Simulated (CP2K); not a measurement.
**C2H7N (dimethylamine) at PBE/cc-pVDZ**

What is the vertical singlet–triplet gap of C2H7N (dimethylamine) at PBE/cc-pVDZ? 

Program for the calculation: CP2K 2026.2.

**What was measured.**

From NIST CCCBDB, for the gas: dipole moment 1.03 D.

The results are compared with them further down.

### Step 1. Starting point

C2H7N: 10 atoms, total charge 0, spin state singlet. As SMILES, `CNC`. The shape is that of a PBE0-D4/def2-TZVP optimisation.

Bond lengths: C1–N2 1.445 Å, N2–C3 1.445 Å, C1–H4 1.092 Å, C1–H5 1.094 Å, C1–H6 1.104 Å, N2–H7 1.011 Å, C3–H8 1.094 Å, C3–H9 1.092 Å, C3–H10 1.104 Å. Some angles: C1–N2–C3 112.8°, C1–N2–H7 109.8°, C3–N2–H7 109.8°, N2–C1–H4 110.0°, N2–C1–H5 109.4°, N2–C1–H6 114.0°, N2–C3–H8 109.4°, N2–C3–H9 110.0°, N2–C3–H10 114.0°, H4–C1–H5 107.5°.

### Step 2. A single-point energy at PBE/cc-pVDZ

The input, molecule.xyz:

```xyz
10

C     -0.856700     0.407300    -0.748800
N     -0.459900    -0.174400     0.512500
C      0.945800    -0.503900     0.558500
H     -1.910600     0.690500    -0.714000
H     -0.740700    -0.334800    -1.544500
H     -0.268400     1.295100    -1.038900
H     -0.689100     0.456900     1.268600
H      1.158300    -1.294800    -0.167100
H      1.207400    -0.885700     1.547500
H      1.613700     0.343700     0.326200
```

The input, gas.inp:

```
&GLOBAL
  PROJECT gas
  RUN_TYPE ENERGY
  PRINT_LEVEL MEDIUM
&END
&FORCE_EVAL
  METHOD QS
  &DFT
    BASIS_SET_FILE_NAME ./cc_pvdz.basis
    POTENTIAL_FILE_NAME POTENTIAL
    CHARGE 0
    MULTIPLICITY 1
    &QS
      METHOD GAPW
      EPS_DEFAULT 1.0E-10
    &END
    &MGRID
      CUTOFF 280
      REL_CUTOFF 50
      NGRIDS 4
    &END
    &POISSON
      PERIODIC NONE
      POISSON_SOLVER MULTIPOLE
    &END
    &SCF
      SCF_GUESS ATOMIC
      EPS_SCF 1.0E-07
      MAX_SCF 80
      ADDED_MOS 3
      &DIAGONALIZATION
        ALGORITHM STANDARD
      &END
      &MIXING
        METHOD DIRECT_P_MIXING
        ALPHA 0.4
      &END
    &END
    &XC
      &XC_FUNCTIONAL
        &GGA_X_PBE
        &END
        &GGA_C_PBE
        &END
      &END
    &END
    &PRINT
      &MOMENTS
        PERIODIC F
        REFERENCE COM
        MAX_MOMENT 1
      &END
      &MO ON
        ENERGIES T
        OCCUPATION_NUMBERS T
        NDIGITS 6
        &EACH
          QS_SCF 0
        &END
        ADD_LAST NUMERIC
      &END
      &LOWDIN ON
      &END
      &HIRSHFELD OFF
      &END
    &END
  &END
  &SUBSYS
    &CELL
      ABC [angstrom] 10.5 9.6 10.1
      PERIODIC NONE
    &END
    &TOPOLOGY
      COORD_FILE_NAME molecule.xyz
      COORD_FILE_FORMAT XYZ
      &CENTER_COORDINATES
      &END
    &END
    &KIND C
      BASIS_SET cc-pVDZ
      POTENTIAL ALL
      LEBEDEV_GRID 194
      RADIAL_GRID 100
    &END
    &KIND N
      BASIS_SET cc-pVDZ
      POTENTIAL ALL
      LEBEDEV_GRID 194
      RADIAL_GRID 100
    &END
    &KIND H
      BASIS_SET cc-pVDZ
      POTENTIAL ALL
      LEBEDEV_GRID 194
      RADIAL_GRID 100
    &END
  &END
&END
```

Launch:

```sh
$ OMP_NUM_THREADS=1 cp2k.psmp gas.inp > gas.out
```

Standard output:

```text
CP2K| version string:                                       CP2K version 2026.2
[...]
 GLOBAL| Method name                                                        CP2K
[...]
 GLOBAL| Run type                                                         ENERGY
[...]
 DFT| Spin restricted Kohn-Sham (RKS) calculation                            RKS
 DFT| Multiplicity                                                             1
[...]
 DFT| Charge                                                                   0
[...]
 FUNCTIONAL| GGA_X_PBE:
[...]
 FUNCTIONAL| GGA_C_PBE:
[...]
 QS| Method:                                                                GAPW
[...]
 QS| Density cutoff [a.u.]:                                                140.0
[...]
 QS| Relative density cutoff [a.u.]:                                        25.0
[...]
                             - Atoms:                                         10
[...]
                             - Spherical basis functions:                     77
[...]
 Number of electrons:                                                         26
[...]
     1 P_Mix/Diag. 0.40E+00    2.2     0.98610116      -135.3605679335 -1.35E+02
[...]
    15 DIIS/Diag.  0.39E-07    1.7     0.00000003      -134.9732245680 -4.26E-13
  *** SCF run converged in    15 steps ***
[...]
  Overlap energy of the core charge distribution:               0.00000472389816
  Self energy of the core charge distribution:               -115.89838769337275
  Core Hamiltonian energy:                                    -18.33688449831985
  Hartree energy:                                              43.91266353564311
  Exchange-correlation energy:                                 -8.84917923216603
[...]
                     Mulliken Population Analysis
 #  Atom  Element  Kind  Atomic population                           Net charge
       1     C        1          5.988956                              0.011044
       2     N        2          7.200862                             -0.200862
       3     C        1          5.988951                              0.011049
       4     H        3          0.977556                              0.022444
       5     H        3          0.969253                              0.030747
       6     H        3          1.000570                             -0.000570
       7     H        3          0.926227                              0.073773
       8     H        3          0.969219                              0.030781
       9     H        3          0.977668                              0.022332
      10     H        3          1.000737                             -0.000737
 # Total charge                             26.000000                  0.000000
[...]
  Dipole moment [Debye]
    X=  0.2265885E+00 Y=  0.7311364E+00 Z=  0.1945104E+00  Total=      0.7897703
 ENERGY| Total FORCE_EVAL ( QS ) energy [hartree]           -134.973224567967492
[...]
```

Run time: 35 s. Hardware: 1 thread of Intel Xeon at 2.70GHz, shared host; peak memory 0.62 GiB.

### Step 3. The triplet at the same level

The input, job.inp:

```
&FORCE_EVAL
    METHOD QS
    &DFT
        BASIS_SET_FILE_NAME ./cc_pvdz.basis
        POTENTIAL_FILE_NAME POTENTIAL
        MULTIPLICITY 3
        LSD T
        &QS
            METHOD GAPW
            EPS_DEFAULT 1.0E-10
        &END QS
        # plane-wave cutoff in Ry
        &MGRID
            CUTOFF 280
            REL_CUTOFF 50
            NGRIDS 4
        &END MGRID
        &POISSON
            PERIODIC NONE
            POISSON_SOLVER MULTIPOLE
        &END POISSON
        # SCF settings
        &SCF
            SCF_GUESS ATOMIC
            EPS_SCF 1.0E-07
            MAX_SCF 100
            ADDED_MOS 5
            &DIAGONALIZATION
                ALGORITHM STANDARD
            &END DIAGONALIZATION
            &MIXING
                METHOD PULAY_MIXING
                ALPHA 0.4
                NBUFFER 4
            &END MIXING
        &END SCF
        &XC
            &XC_FUNCTIONAL
                &GGA_X_PBE
                &END GGA_X_PBE
                &GGA_C_PBE
                &END GGA_C_PBE
            &END XC_FUNCTIONAL
        &END XC
        # extra output
        &PRINT
            &MOMENTS
                PERIODIC F
                REFERENCE COM
                MAX_MOMENT 1
            &END MOMENTS
            &MO ON
                ENERGIES T
                OCCUPATION_NUMBERS T
                NDIGITS 6
                &EACH
                    QS_SCF 0
                &END EACH
                ADD_LAST NUMERIC
            &END MO
            &LOWDIN ON
            &END LOWDIN
            &HIRSHFELD OFF
            &END HIRSHFELD
            &MO_MOLDEN ON
                NDIGITS 8
            &END MO_MOLDEN
        &END PRINT
    &END DFT
    &SUBSYS
        &CELL
            ABC 10.5 9.6 10.1
            PERIODIC NONE
        &END CELL
        &COORD
            UNIT bohr
            C     -1.6189284     0.7696855    -1.4150269
            N     -0.8690850    -0.3295682     0.9684846
            C      1.7873030    -0.9522330     1.0554120
            H     -3.6105107     1.3048559    -1.3492645
            H     -1.3997201    -0.6326803    -2.9186820
            H     -0.5072025     2.4473843    -1.9632365
            H     -1.3022103     0.8634159     2.3973066
            H      2.1888698    -2.4468174    -0.3157732
            H      2.2816553    -1.6737304     2.9243512
            H      3.0494510     0.6494989     0.6164287
        &END COORD
        &TOPOLOGY
            &CENTER_COORDINATES
            &END CENTER_COORDINATES
        &END TOPOLOGY
        &KIND C
            BASIS_SET cc-pVDZ
            POTENTIAL ALL
            LEBEDEV_GRID 194
            RADIAL_GRID 100
        &END KIND
        &KIND N
            BASIS_SET cc-pVDZ
            POTENTIAL ALL
            LEBEDEV_GRID 194
            RADIAL_GRID 100
        &END KIND
        &KIND H
            BASIS_SET cc-pVDZ
            POTENTIAL ALL
            LEBEDEV_GRID 194
            RADIAL_GRID 100
        &END KIND
    &END SUBSYS
&END FORCE_EVAL

&GLOBAL
    PROJECT job
    RUN_TYPE ENERGY
    PRINT_LEVEL MEDIUM
&END GLOBAL
```

Launch:

```sh
$ OMP_NUM_THREADS=1 cp2k.psmp -i job.inp > job.out 2>&1
```

Standard output:

```text
CP2K| version string:                                       CP2K version 2026.2
[...]
 GLOBAL| Method name                                                        CP2K
[...]
 GLOBAL| Run type                                                         ENERGY
[...]
 DFT| Spin unrestricted (spin-polarized) Kohn-Sham calculation               UKS
 DFT| Multiplicity                                                             3
[...]
 DFT| Charge                                                                   0
[...]
 FUNCTIONAL| GGA_X_PBE:
[...]
 FUNCTIONAL| GGA_C_PBE:
[...]
 QS| Method:                                                                GAPW
[...]
 QS| Density cutoff [a.u.]:                                                140.0
[...]
 QS| Relative density cutoff [a.u.]:                                        25.0
[...]
                             - Atoms:                                         10
[...]
                             - Spherical basis functions:                     77
[...]
 Number of electrons:                                                         14
[...]
     1 NoMix/Diag. 0.40E+00    4.9     0.55179191      -135.3796637945 -1.35E+02
[...]
    92 Pulay/Diag. 0.40E+00    3.8     0.00000009      -134.7537344117 -1.32E-07
  *** SCF run converged in    92 steps ***
[...]
  Overlap energy of the core charge distribution:               0.00000472389937
  Self energy of the core charge distribution:               -115.89838769337275
  Core Hamiltonian energy:                                    -18.42443606030564
  Hartree energy:                                              44.08501874645124
  Exchange-correlation energy:                                 -8.72626407144522
[...]
  Ideal and single determinant S**2 :                    2.000000       2.002750
[...]
                     Mulliken Population Analysis
 #  Atom  Element  Kind  Atomic population (alpha,beta) Net charge  Spin moment
       1     C        1         2.955404     2.972672     0.071924    -0.017269
       2     N        2         3.767331     3.037157     0.195511     0.730174
       3     C        1         2.955333     2.972655     0.072011    -0.017322
       4     H        3         0.565008     0.460949    -0.025957     0.104059
       5     H        3         0.524039     0.456223     0.019738     0.067816
       6     H        3         0.610979     0.395305    -0.006284     0.215675
       7     H        3         0.922011     0.392532    -0.314543     0.529479
       8     H        3         0.524270     0.456315     0.019416     0.067955
       9     H        3         0.564819     0.460852    -0.025671     0.103967
      10     H        3         0.610805     0.395340    -0.006145     0.215466
 # Total charge and spin       14.000000    12.000000     0.000000     2.000000
[...]
  Dipole moment [Debye]
    X=  0.7253819E+00 Y= -0.1079528E+01 Z= -0.1750746E+01  Total=      2.1809792
 ENERGY| Total FORCE_EVAL ( QS ) energy [hartree]           -134.753734411652090
[...]
```

Wall time 8.3 min (1 thread of Intel Xeon at 2.70GHz, shared host); peak memory 1.1 GiB.

### Step 4. Outcome

At PBE/cc-pVDZ:

| quantity | value |
| --- | --- |
| singlet: total energy | -134.97322 Eh |
| singlet: dipole moment | 0.79 D |
| singlet: HOMO energy | -4.59 eV |
| singlet: LUMO energy | 1.10 eV |
| singlet: HOMO–LUMO gap | 5.70 eV |
| triplet: total energy | -134.75373 Eh |
| triplet: dipole moment | 2.18 D |
| triplet: HOMO energy (highest over α and β) | 0.00 eV |
| triplet: ⟨S²⟩ | 2.003 |
| vertical energy of the triplet above the singlet | 5.973 eV |

At this shape the triplet lies 5.97 eV (576 kJ/mol) above the singlet. At PBE/cc-pVDZ: The measured dipole moment is 1.03 D (NIST CCCBDB); the computed value is 0.24 D (23 %) too low.
